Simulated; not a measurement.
Data:

InAs:
```
CELL_PARAMETERS angstrom
      0.00000     3.01282     3.01282
      3.01282     0.00000     3.01282
      3.01282     3.01282     0.00000
ATOMIC_POSITIONS crystal
  In 0.25000 0.25000 0.25000
  As 0.00000 0.00000 0.00000
```

This is the LDA-relaxed structure.

Problem. All from plane-wave PAW LDA, unless another level is named. Predict the Poisson's ratio.

Solution. 0.30.

Problem. Next, the elastic constants (relaxed ions, GPa)?

Solution. C11 = 84.4, C12 = 47.9, C44 = 37.9.

Space group F-43m (zinc blende). The cell was relaxed with LDA under the symmetry of its start. The measured gap is 0.44 eV (E0, Γ; static lattice; as given in arXiv:2302.06325), which this level misses. As this level gives no gap, shear constants depend on the k-mesh and smearing (Fermi–Dirac, 0.1 eV here).

Potentials: the earlier of the program's two PAW sets. The files were generated under PBE; for other functionals the program regenerates the frozen cores, and for LDA and PBEsol the local potential too.
